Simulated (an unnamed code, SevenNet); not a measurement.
# Spinel CdIn₂S₄, bulk modulus B0

Reference value: 78 GPa (measured, temperature not stated, not corrected to a static lattice, high-pressure X-ray diffraction (their note d); as tabulated in Krasnenko and Brik (2014), arXiv:1310.3228).

| level (code) | value (GPa) | cell (Å³/atom) | difference (%) |
|---|---|---|---|
| SevenNet-0 (SevenNet) | 61.7 | 23.94 | -21 |
| LDA (unnamed code) | 78.7 | 22.15 | +0.9 |
| PBE (unnamed code) | 63.7 | 23.87 | -18.3 |
| PBEsol (unnamed code) | 72.5 | 22.80 | -7.1 |
| r²SCAN (unnamed code) | 73.6 | 23.24 | -5.6 |

The reference's temperature isn't stated, so close values are not ranked against it. Off by more than 20 % (a bound picked here): SevenNet-0 (-21 %).

The measured value isn't corrected to a static lattice, so vibrations enter the comparison. A static lattice is as a rule stiffer than a warm one, by over a tenth in soft solids.  Each level is taken at its own relaxed cell. Cutoffs differ between the levels. The unnamed code's density-functional and Hartree–Fock values are scalar-relativistic unless marked +SOC, with PAW data made under PBE.

Machine-learned potentials (SevenNet-0) are trained on DFT data, which may include these solids.

Differences are worked out from the printed values.

The unnamed code is a program for electronic structure.
